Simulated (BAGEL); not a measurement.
# HF (hydrogen fluoride) at HF/3-21G (density fitting with qzvpp-jkfit)

What is the energy change on altering one bond length of HF (hydrogen fluoride) at HF/3-21G (density fitting with qzvpp-jkfit)? 

Program for the calculation: BAGEL 1.2.2.

1 further run of the same task is left out (set aside as unsound or not needed). Runs told in other sessions of the task aren't counted.

**Measured values to compare with.**

From NIST CCCBDB, for the gas: dipole moment 1.82 D.

How close the calculation comes is told below.

### 1 The structure to begin with

The species is HF (2 atoms), meant as a singlet with charge 0. SMILES: `F`. The coordinates come from a PBE0-D4/def2-TZVP relaxation.

Bond lengths: F1–H2 0.920 Å.

### 2 A single-point energy at HF/3-21G (density fitting with qzvpp-jkfit)

File input.json:

```json
{ "bagel" : [

{
  "title" : "molecule",
  "basis" : "3-21g",
  "df_basis" : "qzvpp-jkfit",
  "angstrom" : true,
  "geometry" : [
    { "atom" : "F", "xyz" : [      -0.390000,       0.144600,      -0.196400 ] },
    { "atom" : "H", "xyz" : [       0.390000,      -0.144600,       0.196400 ] }
  ]
},

{ "title" : "hf" },

{ "title" : "print", "file" : "orbitals.molden", "orbitals" : true }

]}
```

Run with:

```
$ BAGEL_NUM_THREADS=1 BAGEL input.json > input.out
```

The program printed:

```text
* using 1 threads per process

  ===============================================================
  ===============================================================

  *** Geometry ***

  { "atom" : "F", "xyz" : [     -0.736993,      0.273254,     -0.371142 ] },
  { "atom" : "H", "xyz" : [      0.736993,     -0.273254,      0.371142 ] },

  Number of auxiliary basis functions:       95

  Since a DF basis is specified, we compute 2- and 3-index integrals:
    o Being stored without compression. Storage requirement is 0.000 GB

  Number of basis functions:       11
  Number of electrons      :       10

    * METHOD: MOLECULE                             0.02

  *** RHF ***

  === Nuclear Repulsion ===
     5.1769523111

      * DIIS with orbital gradients will be used.

  === RHF iteration (3-21g) ===
      0        -99.39232144          0.08943025           0.00
      1        -99.44788519          0.03727338           0.00
      2        -99.45950319          0.00456387           0.00
      3        -99.45980325          0.00051616           0.00
      4        -99.45980986          0.00005010           0.00
      5        -99.45980993          0.00000645           0.00
      6        -99.45980993          0.00000045           0.00
      7        -99.45980993          0.00000003           0.00
      8        -99.45980993          0.00000001           0.00
    * SCF iteration converged.

    * Permanent dipole moment:
           (   -0.719876,     0.266908,    -0.362522) a.u.

    * METHOD: HF                                   0.03

    * METHOD: PRINT                                0.00

  ===============================================================
```

Wall time 0.18 s (1 thread of Arm Neoverse V1, shared host).

### 3 The distorted shape at the same level

File calc.json:

```json
{ "bagel" : [

{
  "title" : "molecule",
  "basis" : "3-21g",
  "df_basis" : "qzvpp-jkfit",
  "angstrom" : true,
  "geometry" : [
    { "atom" : "F", "xyz" : [   -0.507038,    0.187994,   -0.255339 ] },
    { "atom" : "H", "xyz" : [    0.390000,   -0.144600,    0.196400 ] }
  ]
},
{
  "title" : "hf"
},
{
  "title" : "print",
  "file" : "orbitals.molden",
  "orbitals" : true
}

]}
```

Run with:

```
$ BAGEL_NUM_THREADS=1 BAGEL calc.json > calc.out
```

The program printed:

```text
* using 1 threads per process

  ===============================================================
  ===============================================================

  *** Geometry ***

  { "atom" : "F", "xyz" : [     -0.958163,      0.355257,     -0.482521 ] },
  { "atom" : "H", "xyz" : [      0.736993,     -0.273254,      0.371142 ] },

  Number of auxiliary basis functions:       95

  Since a DF basis is specified, we compute 2- and 3-index integrals:
    o Being stored without compression. Storage requirement is 0.000 GB

  Number of basis functions:       11
  Number of electrons      :       10

    * METHOD: MOLECULE                             0.02

  *** RHF ***

  === Nuclear Repulsion ===
     4.5015073297

      * DIIS with orbital gradients will be used.

  === RHF iteration (3-21g) ===
      0        -99.36473210          0.09515481           0.00
      1        -99.43096081          0.04394065           0.00
      2        -99.44751314          0.00584544           0.00
      3        -99.44810618          0.00053490           0.00
      4        -99.44811357          0.00007565           0.00
      5        -99.44811372          0.00000920           0.00
      6        -99.44811372          0.00000054           0.00
      7        -99.44811372          0.00000005           0.00
      8        -99.44811372          0.00000001           0.00
    * SCF iteration converged.

    * Permanent dipole moment:
           (   -0.752909,     0.279156,    -0.379157) a.u.

    * METHOD: HF                                   0.03

    * METHOD: PRINT                                0.00

  ===============================================================
```

It took 0.18 s on 1 thread of Arm Neoverse V1, shared host.

### 4 Summary of results

Level: HF/3-21G (density fitting with qzvpp-jkfit).

| quantity | value |
| --- | --- |
| first shape: total energy | -99.45981 Eh |
| first shape: dipole moment | 2.16 D |
| first shape: HOMO energy | -16.29 eV |
| first shape: LUMO energy | 7.31 eV |
| first shape: HOMO–LUMO gap | 23.60 eV |
| distorted shape: total energy | -99.44811 Eh |
| distorted shape: dipole moment | 2.26 D |
| distorted shape: HOMO energy | -16.07 eV |
| distorted shape: LUMO energy | 5.88 eV |
| distorted shape: HOMO–LUMO gap | 21.95 eV |
| energy change with the F1–H2 bond stretched from 0.920 to 1.058 Å | 0.318 eV |

What this shows: With the F1–H2 bond stretched from 0.920 to 1.058 Å the energy rises by 0.32 eV (30.7 kJ/mol). The first shape isn't relaxed at this level, so the change isn't measured from a minimum. The measured dipole moment is 1.82 D (NIST CCCBDB); the computed value is 0.34 D (19 %) too high.
